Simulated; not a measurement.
Results of BLYP (plane waves, PAW) for rock-salt SrSe.

Numerical settings: plane-wave cutoff 520 eV, 10×10×10 k mesh, Fermi–Dirac smearing 0.01 eV, scalar-relativistic PAW data made under PBE.

Results at a series of volumes:

```
V (Å³/atom)  E − E_lowest (meV/atom)  P (GPa)
-----------  -----------------------  -------
30.689                         15.23    2.650
31.342                          6.47    1.665
31.995                          1.52    0.779
32.648                          0.00   -0.017
33.301                          1.56   -0.734
33.954                          5.88   -1.378
34.607                         12.70   -1.958
```

Problem. Estimate the bulk modulus from the pressures at 31.995 and 33.301 Å³/atom, and compare it with a fit to all energies.

Solution. B = −V dP/dV. Between V = 31.995 and 33.301 Å³/atom, dP/dV = (-0.734 − (0.779))/(33.301 − 31.995) = -1.16 GPa per Å³/atom; at the midpoint 32.648 Å³/atom this gives B ≈ 37.8 GPa. The third-order Birch–Murnaghan fit gives V0 = 32.633 Å³/atom, B0 = 37.8 GPa, B′ = 4.3, which lies within 1 % of that estimate.

Measured, for comparison: equilibrium volume per atom 30.28 Å³/atom (room temperature, not corrected to a static lattice; as tabulated in Lucero et al. (2012), arXiv:1111.4515). Computed (rounded) less measured: equilibrium volume per atom +7.8 %.
